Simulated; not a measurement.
We consider fcc Rh, described by PBE (PAW).

Numerical settings: plane-wave cutoff 520 eV, 30×30×30 k mesh, Fermi–Dirac smearing of width 0.056 eV, no spin polarisation, scalar-relativistic PAW data made under PBE.

Computed at the level's own relaxed cell.

```
Rh
1.0
    0.00000     1.91494     1.91494
    1.91494     0.00000     1.91494
    1.91494     1.91494     0.00000
Rh
1
Direct
  0.00000   0.00000   0.00000
```

Task: Give the elastic tensor (Voigt notation, GPa, ions relaxed, in the Cartesian axes of the cell as printed).

Result: 
```
  412.0   179.3   179.3     0.0     0.0     0.0
  179.3   412.0   179.3     0.0     0.0     0.0
  179.3   179.3   412.0     0.0     0.0     0.0
    0.0     0.0     0.0   184.8     0.0     0.0
    0.0     0.0     0.0     0.0   184.8     0.0
    0.0     0.0     0.0     0.0     0.0   184.8
```

Measured, for comparison: elastic constant C11 413 GPa, elastic constant C12 194 GPa, elastic constant C44 184 GPa (temperature not stated, no zero-point or thermal correction; as tabulated in Mehl and Papaconstantopoulos (1996), arXiv:mtrl-th/9602003). Computed less measured: elastic constant C11 -0.2 %, elastic constant C12 -8 %, elastic constant C44 higher by less than 0.5 %. A static lattice is as a rule a little smaller and stiffer than an uncorrected measurement, which can account for part of this in the elastic constant C44.

Static lattice: no zero-point or thermal effects.
